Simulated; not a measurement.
# CHSi (doublet): wave-function methods side by side at distance Si1–C2 = 3.840 Å, 6-31G, part 2 of 3

Gaussian basis; 6-31G, core rule «outside noble gas», up to 6 orbitals frozen. The steps go on from the part before.

## (10) CASSCF and MRCISD+Q, 3 electrons in 3 orbitals

in.yaml

```yaml
crystal:
  periodic: [false, false, false]
  atoms:
    - {symbol: Si, position_ang: [0.000000, 0.000000, 0.780156]}
    - {symbol: C, position_ang: [0.000000, 0.000000, -3.059844]}
    - {symbol: H, position_ang: [0.000000, 0.000000, 2.279689]}
basis:
  gaussian: {orbitals: 6-31G}
magnetization: {spin_polarized: false, initial_magnetization: 1}
correlation: {method: fic_mrcisd_q, electrons: outside_noble_gas, active_space: {window: {electrons: 3, orbitals: 3}}}
```

Command:

```bash
$ dft run in.yaml --threads 1 --pin off --events-out ev --progress --plain --max-ram 2393MiB
```

What it wrote:

```text
Functional definition: HF
  name "HF"
  cite "Fock, Z. Phys. 61, 126 (1930) doi:10.1007/BF01340294"
  parent pbe
  exchange = exact_x
  correlation = 0
299 factors; integrals over basis functions are off by at most 2.0e-4 eV
mean field evaluation 1: about -8882.6846 eV, gradient 3.5e1 eV
mean field evaluation 2: about -8882.7037 eV, gradient 3.5e1 eV
mean field evaluation 4: about -8889.9863 eV, gradient 3.0e1 eV
mean field evaluation 8: about -8897.5148 eV, gradient 3.0e0 eV
mean field evaluation 16: about -8897.5695 eV, gradient 2.4e-3 eV
mean field evaluation 32: about -8897.5968 eV, gradient 4.4e-4 eV
mean field evaluation 64: about -8897.4413 eV, gradient 1.6e0 eV
mean field evaluation 96: about -8897.4810 eV, gradient 1.3e-1 eV
mean field evaluation 128: about -8897.5962 eV, gradient 1.1e-1 eV
mean field evaluation 160: about -8897.5693 eV, gradient 1.0e-1 eV
mean field evaluation 192: about -8893.6496 eV, gradient 1.3e1 eV
mean field evaluation 224: about -8895.6472 eV, gradient 4.8e0 eV
mean field evaluation 256: about -8897.5688 eV, gradient 2.8e-1 eV
mean field -8897.59679183 eV, -326.9806510920 hartree, gradient 1.8e-6 eV, S^2 0.750000; 16 other end points of the search recorded, 0 dependent functions left out
reference -8897.59679183 eV, -326.9806510920 hartree; 11, 10 occupied and 13, 14 virtual orbitals, 299 factors
state -8899.99369261 eV, -327.0687355709 hartree
contracted CI cycle   1: correlation 0.00000000 eV, 0.0000000000 hartree, residual 9.01e0 eV
contracted CI cycle   2: correlation -2.09404780 eV, -0.0769548371 hartree, residual 1.55e0 eV
contracted CI cycle   3: correlation -2.16621017 eV, -0.0796067556 hartree, residual 3.95e-1 eV
contracted CI cycle   4: correlation -2.17035716 eV, -0.0797591544 hartree, residual 1.06e-1 eV
contracted CI cycle   5: correlation -2.17065554 eV, -0.0797701198 hartree, residual 4.04e-2 eV
contracted CI cycle   6: correlation -2.17070484 eV, -0.0797719316 hartree, residual 1.98e-2 eV
contracted CI cycle   7: correlation -2.17072279 eV, -0.0797725911 hartree, residual 1.25e-2 eV
contracted CI cycle   8: correlation -2.17072850 eV, -0.0797728010 hartree, residual 7.07e-3 eV
contracted CI cycle   9: correlation -2.17073006 eV, -0.0797728584 hartree, residual 2.96e-3 eV
contracted CI cycle  10: correlation -2.17073034 eV, -0.0797728685 hartree, residual 1.50e-3 eV
contracted CI cycle  11: correlation -2.17073040 eV, -0.0797728707 hartree, residual 6.80e-4 eV
state -8899.99369261 eV, -327.0687355709 hartree; corrected -8902.32431138 eV, -327.1543842311 hartree
state -8898.04474625 eV, -326.9971131133 hartree
contracted CI cycle   1: correlation 0.00000000 eV, 0.0000000000 hartree, residual 8.91e0 eV
contracted CI cycle   2: correlation -2.17402533 eV, -0.0798939574 hartree, residual 2.05e0 eV
contracted CI cycle   3: correlation -2.27829940 eV, -0.0837259588 hartree, residual 7.27e-1 eV
contracted CI cycle   4: correlation -2.29161283 eV, -0.0842152180 hartree, residual 3.72e-1 eV
contracted CI cycle   5: correlation -2.29991151 eV, -0.0845201890 hartree, residual 3.65e-1 eV
contracted CI cycle   6: correlation -2.30611031 eV, -0.0847479908 hartree, residual 2.37e-1 eV
contracted CI cycle   7: correlation -2.30833522 eV, -0.0848297548 hartree, residual 1.46e-1 eV
contracted CI cycle   8: correlation -2.30907814 eV, -0.0848570563 hartree, residual 9.04e-2 eV
contracted CI cycle   9: correlation -2.30932391 eV, -0.0848660884 hartree, residual 4.79e-2 eV
contracted CI cycle  10: correlation -2.30939354 eV, -0.0848686474 hartree, residual 2.96e-2 eV
contracted CI cycle  11: correlation -2.30943636 eV, -0.0848702209 hartree, residual 3.50e-2 eV
contracted CI cycle  12: correlation -2.30951213 eV, -0.0848730053 hartree, residual 4.99e-2 eV
contracted CI cycle  13: correlation -2.30965668 eV, -0.0848783176 hartree, residual 6.25e-2 eV
contracted CI cycle  14: correlation -2.30986999 eV, -0.0848861564 hartree, residual 5.47e-2 eV
contracted CI cycle  15: correlation -2.31006409 eV, -0.0848932896 hartree, residual 6.45e-2 eV
contracted CI cycle  16: correlation -2.31054324 eV, -0.0849108981 hartree, residual 1.15e-1 eV
contracted CI cycle  17: correlation -2.31149142 eV, -0.0849457430 hartree, residual 1.68e-1 eV
contracted CI cycle  18: correlation -2.31377438 eV, -0.0850296400 hartree, residual 2.63e-1 eV
contracted CI cycle  19: correlation -2.30177971 eV, -0.0845888441 hartree, residual 4.96e-1 eV
contracted CI cycle  20: correlation -2.30619702 eV, -0.0847511774 hartree, residual 1.34e-1 eV
contracted CI cycle  21: correlation -2.30662568 eV, -0.0847669302 hartree, residual 5.79e-2 eV
contracted CI cycle  22: correlation -2.30673506 eV, -0.0847709500 hartree, residual 3.35e-2 eV
contracted CI cycle  23: correlation -2.30680257 eV, -0.0847734308 hartree, residual 3.60e-2 eV
contracted CI cycle  24: correlation -2.30687612 eV, -0.0847761338 hartree, residual 3.71e-2 eV
contracted CI cycle  25: correlation -2.30694279 eV, -0.0847785838 hartree, residual 3.02e-2 eV
contracted CI cycle  26: correlation -2.30697651 eV, -0.0847798232 hartree, residual 2.08e-2 eV
contracted CI cycle  27: correlation -2.30699092 eV, -0.0847803527 hartree, residual 1.47e-2 eV
contracted CI cycle  28: correlation -2.30699795 eV, -0.0847806109 hartree, residual 1.00e-2 eV
contracted CI cycle  29: correlation -2.30700133 eV, -0.0847807350 hartree, residual 7.03e-3 eV
contracted CI cycle  30: correlation -2.30700306 eV, -0.0847807989 hartree, residual 5.25e-3 eV
contracted CI cycle  31: correlation -2.30700456 eV, -0.0847808540 hartree, residual 5.41e-3 eV
contracted CI cycle  32: correlation -2.30700708 eV, -0.0847809466 hartree, residual 8.47e-3 eV
contracted CI cycle  33: correlation -2.30701323 eV, -0.0847811726 hartree, residual 1.24e-2 eV
contracted CI cycle  34: correlation -2.30702270 eV, -0.0847815206 hartree, residual 1.26e-2 eV
contracted CI cycle  35: correlation -2.30703208 eV, -0.0847818651 hartree, residual 1.37e-2 eV
contracted CI cycle  36: correlation -2.30705385 eV, -0.0847826652 hartree, residual 2.82e-2 eV
contracted CI cycle  37: correlation -2.30770622 eV, -0.0848066394 hartree, residual 3.46e-1 eV
contracted CI cycle  38: correlation -2.30690710 eV, -0.0847772723 hartree, residual 3.08e-2 eV
contracted CI cycle  39: correlation -2.30693216 eV, -0.0847781933 hartree, residual 1.30e-2 eV
contracted CI cycle  40: correlation -2.30693810 eV, -0.0847784115 hartree, residual 7.73e-3 eV
contracted CI cycle  41: correlation -2.30694028 eV, -0.0847784917 hartree, residual 6.06e-3 eV
contracted CI cycle  42: correlation -2.30694196 eV, -0.0847785533 hartree, residual 5.34e-3 eV
contracted CI cycle  43: correlation -2.30694325 eV, -0.0847786006 hartree, residual 5.00e-3 eV
contracted CI cycle  44: correlation -2.30694424 eV, -0.0847786372 hartree, residual 4.02e-3 eV
contracted CI cycle  45: correlation -2.30694477 eV, -0.0847786566 hartree, residual 2.66e-3 eV
contracted CI cycle  46: correlation -2.30694507 eV, -0.0847786675 hartree, residual 2.00e-3 eV
contracted CI cycle  47: correlation -2.30694524 eV, -0.0847786737 hartree, residual 1.25e-3 eV
contracted CI cycle  48: correlation -2.30694530 eV, -0.0847786761 hartree, residual 8.16e-4 eV
contracted CI cycle  49: correlation -2.30694534 eV, -0.0847786776 hartree, residual 9.16e-4 eV
contracted CI cycle  50: correlation -2.30694540 eV, -0.0847786796 hartree, residual 1.20e-3 eV
contracted CI cycle  51: correlation -2.30694551 eV, -0.0847786839 hartree, residual 1.47e-3 eV
contracted CI cycle  52: correlation -2.30694564 eV, -0.0847786885 hartree, residual 1.33e-3 eV
contracted CI cycle  53: correlation -2.30694573 eV, -0.0847786919 hartree, residual 1.27e-3 eV
contracted CI cycle  54: correlation -2.30694586 eV, -0.0847786968 hartree, residual 2.05e-3 eV
contracted CI cycle  55: correlation -2.30694649 eV, -0.0847787198 hartree, residual 5.48e-3 eV
contracted CI cycle  56: correlation -2.30684511 eV, -0.0847749940 hartree, residual 3.52e-1 eV
contracted CI cycle  57: correlation -2.30694285 eV, -0.0847785859 hartree, residual 5.06e-3 eV
contracted CI cycle  58: correlation -2.30694340 eV, -0.0847786061 hartree, residual 2.45e-3 eV
contracted CI cycle  59: correlation -2.30694360 eV, -0.0847786135 hartree, residual 1.73e-3 eV
contracted CI cycle  60: correlation -2.30694370 eV, -0.0847786173 hartree, residual 1.18e-3 eV
contracted CI cycle  61: correlation -2.30694375 eV, -0.0847786190 hartree, residual 6.96e-4 eV
contracted CI cycle  62: correlation -2.30694377 eV, -0.0847786197 hartree, residual 5.21e-4 eV
contracted CI cycle  63: correlation -2.30694378 eV, -0.0847786202 hartree, residual 5.04e-4 eV
contracted CI cycle  64: correlation -2.30694379 eV, -0.0847786205 hartree, residual 3.77e-4 eV
state -8898.04474625 eV, -326.9971131133 hartree; corrected -8900.72729397 eV, -327.0956949236 hartree
state -8899.99369261 eV, -327.0687355709 hartree; corrected -8902.32431138 eV, -327.1543842311 hartree
state -8898.11076499 eV, -326.9995392571 hartree
contracted CI cycle   1: correlation 0.00000000 eV, 0.0000000000 hartree, residual 9.12e0 eV
contracted CI cycle   2: correlation -2.08798952 eV, -0.0767321997 hartree, residual 1.85e0 eV
contracted CI cycle   3: correlation -2.20596440 eV, -0.0810676963 hartree, residual 6.50e-1 eV
contracted CI cycle   4: correlation -2.22257322 eV, -0.0816780593 hartree, residual 3.99e-1 eV
contracted CI cycle   5: correlation -2.23156583 eV, -0.0820085318 hartree, residual 4.36e-1 eV
contracted CI cycle   6: correlation -2.24192347 eV, -0.0823891680 hartree, residual 4.29e-1 eV
contracted CI cycle   7: correlation -2.24821596 eV, -0.0826204126 hartree, residual 2.02e-1 eV
contracted CI cycle   8: correlation -2.24932902 eV, -0.0826613168 hartree, residual 8.02e-2 eV
contracted CI cycle   9: correlation -2.24949984 eV, -0.0826675944 hartree, residual 3.39e-2 eV
contracted CI cycle  10: correlation -2.24954625 eV, -0.0826692998 hartree, residual 2.61e-2 eV
contracted CI cycle  11: correlation -2.24958235 eV, -0.0826706264 hartree, residual 2.75e-2 eV
contracted CI cycle  12: correlation -2.24962754 eV, -0.0826722872 hartree, residual 2.15e-2 eV
contracted CI cycle  13: correlation -2.24964968 eV, -0.0826731007 hartree, residual 1.83e-2 eV
contracted CI cycle  14: correlation -2.24966952 eV, -0.0826738301 hartree, residual 1.84e-2 eV
contracted CI cycle  15: correlation -2.24968464 eV, -0.0826743857 hartree, residual 1.21e-2 eV
contracted CI cycle  16: correlation -2.24968999 eV, -0.0826745823 hartree, residual 6.49e-3 eV
contracted CI cycle  17: correlation -2.24969262 eV, -0.0826746787 hartree, residual 6.95e-3 eV
contracted CI cycle  18: correlation -2.24969807 eV, -0.0826748790 hartree, residual 1.15e-2 eV
contracted CI cycle  19: correlation -2.24970521 eV, -0.0826751416 hartree, residual 9.77e-3 eV
contracted CI cycle  20: correlation -2.24970787 eV, -0.0826752394 hartree, residual 4.51e-3 eV
contracted CI cycle  21: correlation -2.24970864 eV, -0.0826752676 hartree, residual 2.72e-3 eV
contracted CI cycle  22: correlation -2.24970900 eV, -0.0826752810 hartree, residual 2.36e-3 eV
contracted CI cycle  23: correlation -2.24970933 eV, -0.0826752930 hartree, residual 2.29e-3 eV
contracted CI cycle  24: correlation -2.24970954 eV, -0.0826753006 hartree, residual 1.40e-3 eV
contracted CI cycle  25: correlation -2.24970960 eV, -0.0826753027 hartree, residual 5.65e-4 eV
contracted CI cycle  26: correlation -2.24970961 eV, -0.0826753031 hartree, residual 3.09e-4 eV
state -8898.11076499 eV, -326.9995392571 hartree; corrected -8900.60618560 eV, -327.0912442733 hartree
state -8899.99369261 eV, -327.0687355709 hartree; corrected -8902.32431138 eV, -327.1543842311 hartree
state -8897.85355705 eV, -326.9900870400 hartree
contracted CI cycle   1: correlation 0.00000000 eV, 0.0000000000 hartree, residual 9.22e0 eV
contracted CI cycle   2: correlation -2.33171766 eV, -0.0856890435 hartree, residual 1.85e0 eV
contracted CI cycle   3: correlation -2.42011593 eV, -0.0889376201 hartree, residual 5.17e-1 eV
contracted CI cycle   4: correlation -2.43208166 eV, -0.0893773524 hartree, residual 4.41e-1 eV
contracted CI cycle   5: correlation -2.44678423 eV, -0.0899176621 hartree, residual 5.47e-1 eV
contracted CI cycle   6: correlation -2.45889537 eV, -0.0903627381 hartree, residual 3.29e-1 eV
contracted CI cycle   7: correlation -2.46183967 eV, -0.0904709391 hartree, residual 1.34e-1 eV
contracted CI cycle   8: correlation -2.46235328 eV, -0.0904898138 hartree, residual 6.11e-2 eV
contracted CI cycle   9: correlation -2.46247666 eV, -0.0904943481 hartree, residual 3.89e-2 eV
contracted CI cycle  10: correlation -2.46254023 eV, -0.0904966842 hartree, residual 2.66e-2 eV
contracted CI cycle  11: correlation -2.46257181 eV, -0.0904978447 hartree, residual 2.01e-2 eV
contracted CI cycle  12: correlation -2.46259470 eV, -0.0904986859 hartree, residual 2.29e-2 eV
contracted CI cycle  13: correlation -2.46263019 eV, -0.0904999902 hartree, residual 2.82e-2 eV
contracted CI cycle  14: correlation -2.46270721 eV, -0.0905028208 hartree, residual 4.20e-2 eV
contracted CI cycle  15: correlation -2.46279798 eV, -0.0905061564 hartree, residual 3.52e-2 eV
contracted CI cycle  16: correlation -2.46284567 eV, -0.0905079090 hartree, residual 2.22e-2 eV
contracted CI cycle  17: correlation -2.46286523 eV, -0.0905086278 hartree, residual 1.61e-2 eV
contracted CI cycle  18: correlation -2.46287850 eV, -0.0905091153 hartree, residual 1.41e-2 eV
contracted CI cycle  19: correlation -2.46289173 eV, -0.0905096016 hartree, residual 1.79e-2 eV
contracted CI cycle  20: correlation -2.46291460 eV, -0.0905104420 hartree, residual 2.07e-2 eV
contracted CI cycle  21: correlation -2.46293616 eV, -0.0905112343 hartree, residual 1.55e-2 eV
contracted CI cycle  22: correlation -2.46294358 eV, -0.0905115073 hartree, residual 8.18e-3 eV
contracted CI cycle  23: correlation -2.46294562 eV, -0.0905115819 hartree, residual 3.78e-3 eV
contracted CI cycle  24: correlation -2.46294617 eV, -0.0905116024 hartree, residual 2.67e-3 eV
contracted CI cycle  25: correlation -2.46294648 eV, -0.0905116137 hartree, residual 2.13e-3 eV
contracted CI cycle  26: correlation -2.46294672 eV, -0.0905116224 hartree, residual 1.98e-3 eV
contracted CI cycle  27: correlation -2.46294688 eV, -0.0905116285 hartree, residual 1.34e-3 eV
contracted CI cycle  28: correlation -2.46294695 eV, -0.0905116308 hartree, residual 6.65e-4 eV
contracted CI cycle  29: correlation -2.46294696 eV, -0.0905116314 hartree, residual 4.24e-4 eV
contracted CI cycle  30: correlation -2.46294697 eV, -0.0905116316 hartree, residual 2.79e-4 eV
state -8897.85355705 eV, -326.9900870400 hartree; corrected -8900.57815563 eV, -327.0902141910 hartree
state -8899.99369261 eV, -327.0687355709 hartree; corrected -8902.32431138 eV, -327.1543842311 hartree
state -8897.93545998 eV, -326.9930969171 hartree
contracted CI cycle   1: correlation 0.00000000 eV, 0.0000000000 hartree, residual 9.54e0 eV
contracted CI cycle   2: correlation -2.29385074 eV, -0.0842974599 hartree, residual 1.88e0 eV
contracted CI cycle   3: correlation -2.39287658 eV, -0.0879365923 hartree, residual 4.84e-1 eV
contracted CI cycle   4: correlation -2.40218011 eV, -0.0882784909 hartree, residual 2.87e-1 eV
contracted CI cycle   5: correlation -2.41013981 eV, -0.0885710043 hartree, residual 3.30e-1 eV
contracted CI cycle   6: correlation -2.41487119 eV, -0.0887448795 hartree, residual 1.82e-1 eV
contracted CI cycle   7: correlation -2.41571493 eV, -0.0887758862 hartree, residual 8.80e-2 eV
contracted CI cycle   8: correlation -2.41594051 eV, -0.0887841760 hartree, residual 3.77e-2 eV
contracted CI cycle   9: correlation -2.41599870 eV, -0.0887863145 hartree, residual 2.55e-2 eV
contracted CI cycle  10: correlation -2.41603990 eV, -0.0887878288 hartree, residual 2.81e-2 eV
contracted CI cycle  11: correlation -2.41610713 eV, -0.0887902994 hartree, residual 3.70e-2 eV
contracted CI cycle  12: correlation -2.41618251 eV, -0.0887930696 hartree, residual 3.97e-2 eV
contracted CI cycle  13: correlation -2.41629728 eV, -0.0887972873 hartree, residual 5.02e-2 eV
contracted CI cycle  14: correlation -2.41651327 eV, -0.0888052245 hartree, residual 5.59e-2 eV
contracted CI cycle  15: correlation -2.41666129 eV, -0.0888106643 hartree, residual 4.36e-2 eV
contracted CI cycle  16: correlation -2.41675818 eV, -0.0888142251 hartree, residual 3.12e-2 eV
contracted CI cycle  17: correlation -2.41682045 eV, -0.0888165135 hartree, residual 3.11e-2 eV
contracted CI cycle  18: correlation -2.41688768 eV, -0.0888189841 hartree, residual 3.90e-2 eV
contracted CI cycle  19: correlation -2.41697357 eV, -0.0888221405 hartree, residual 3.20e-2 eV
contracted CI cycle  20: correlation -2.41700810 eV, -0.0888234094 hartree, residual 1.65e-2 eV
contracted CI cycle  21: correlation -2.41701821 eV, -0.0888237807 hartree, residual 1.12e-2 eV
contracted CI cycle  22: correlation -2.41702704 eV, -0.0888241054 hartree, residual 1.26e-2 eV
contracted CI cycle  23: correlation -2.41703795 eV, -0.0888245065 hartree, residual 1.14e-2 eV
contracted CI cycle  24: correlation -2.41704193 eV, -0.0888246526 hartree, residual 5.54e-3 eV
contracted CI cycle  25: correlation -2.41704270 eV, -0.0888246809 hartree, residual 2.49e-3 eV
contracted CI cycle  26: correlation -2.41704287 eV, -0.0888246872 hartree, residual 1.26e-3 eV
contracted CI cycle  27: correlation -2.41704295 eV, -0.0888246900 hartree, residual 8.84e-4 eV
contracted CI cycle  28: correlation -2.41704300 eV, -0.0888246918 hartree, residual 7.68e-4 eV
contracted CI cycle  29: correlation -2.41704302 eV, -0.0888246928 hartree, residual 5.64e-4 eV
state -8897.93545998 eV, -326.9930969171 hartree; corrected -8900.62908996 eV, -327.0920859929 hartree
state -8899.99369261 eV, -327.0687355709 hartree; corrected -8902.32431138 eV, -327.1543842311 hartree
2 active orbitals were swapped for others, from the solution at -8898.04473901 eV, -326.9971128472 hartree to that at -8898.11043748 eV, -326.9995272214 hartree; typed "places" are swapped only where nearly empty or full, and so, without "given_window_search", are "orbital_numbers", "shells" and a window whose orbitals a file names under [Active]
1 active orbitals were swapped for others, from the solution at -8898.11043748 eV, -326.9995272214 hartree to that at -8899.99369259 eV, -327.0687355705 hartree; typed "places" are swapped only where nearly empty or full, and so, without "given_window_search", are "orbital_numbers", "shells" and a window whose orbitals a file names under [Active]
Total energy: -8902.32431138 eV, -327.1543842311 hartree
```

Wall time 3.2 s (1 thread of Arm Neoverse V1, shared host).

From the report: 5 determinants; active occupations 1.05, 1.00, 0.95.

## (11) CASSCF and NEVPT2, 3 electrons in 3 orbitals

Edit in.yaml of step 10 so:

```diff
@@ -9,2 +9,2 @@
 magnetization: {spin_polarized: false, initial_magnetization: 1}
-correlation: {method: fic_mrcisd_q, electrons: outside_noble_gas, active_space: {window: {electrons: 3, orbitals: 3}}}
+correlation: {method: sc_nevpt2, electrons: outside_noble_gas, active_space: {window: {electrons: 3, orbitals: 3}}}
```

Launched as before.

What it wrote, shortened:

```text
Functional definition: HF
  name "HF"
  cite "Fock, Z. Phys. 61, 126 (1930) doi:10.1007/BF01340294"
  parent pbe
[...]
299 factors; integrals over basis functions are off by at most 2.0e-4 eV
[...]
mean field -8897.59679183 eV, -326.9806510920 hartree, gradient 1.8e-6 eV, S^2 0.750000; 16 other end points of the search recorded, 0 dependent functions left out
[...]
state -8897.85355705 eV, -326.9900870400 hartree; corrected -8899.54383173 eV, -327.0522034885 hartree
state -8899.99369261 eV, -327.0687355709 hartree; corrected -8901.47758898 eV, -327.1232677570 hartree
state -8897.93545998 eV, -326.9930969171 hartree
state -8897.93545998 eV, -326.9930969171 hartree; corrected -8899.55865723 eV, -327.0527483155 hartree
state -8899.99369261 eV, -327.0687355709 hartree; corrected -8901.47758898 eV, -327.1232677570 hartree
[...]
Total energy: -8901.47758898 eV, -327.1232677570 hartree
```

It took 1.8 s on 1 thread of Arm Neoverse V1, shared host.

From the report: 5 determinants; active occupations 1.05, 1.00, 0.95.

## (12) CASSCF and MRCISD+Q, 9 electrons in 9 orbitals

Edit in.yaml of step 11 so:

```diff
@@ -9,2 +9,2 @@
 magnetization: {spin_polarized: false, initial_magnetization: 1}
-correlation: {method: sc_nevpt2, electrons: outside_noble_gas, active_space: {window: {electrons: 3, orbitals: 3}}}
+correlation: {method: fic_mrcisd_q, electrons: outside_noble_gas, active_space: {window: {electrons: 9, orbitals: 9}, shells: [{species: C, l: s, shell: 2}, {species: C, l: p, shell: 2}, {species: H, l: s, shell: 1}, {species: Si, l: s, shell: 3}, {species: Si, l: p, shell: 3}]}}
```

Launched as before.

What it wrote, shortened:

```text
Functional definition: HF
  name "HF"
  cite "Fock, Z. Phys. 61, 126 (1930) doi:10.1007/BF01340294"
  parent pbe
[...]
494 factors; integrals over basis functions are off by at most 5.6e-8 eV
[...]
mean field -8897.59683821 eV, -326.9806527963 hartree, gradient 2.3e-6 eV, S^2 0.750000; 16 other end points of the search recorded, 0 dependent functions left out
[...]
contracted CI cycle   5: correlation -0.93943137 eV, -0.0345234662 hartree, residual 1.77e-2 eV
contracted CI cycle   6: correlation -0.93943882 eV, -0.0345237397 hartree, residual 4.84e-3 eV
contracted CI cycle   7: correlation -0.93943929 eV, -0.0345237572 hartree, residual 1.19e-3 eV
state -8901.33368423 eV, -327.1179793548 hartree; corrected -8902.29501023 eV, -327.1533074337 hartree
Total energy: -8902.29501023 eV, -327.1533074337 hartree
Checks for a lower state left out: starts, orbital_swaps
```

It took 6.5 s on 1 thread of Arm Neoverse V1, shared host; peak memory 0.29 GiB.

From the report: 3,960 determinants; active occupations 1.97, 1.96, 1.95, 1.05, 1.00, 0.95, 0.05, 0.04, 0.03.

(Continued in part 3 of 3.)
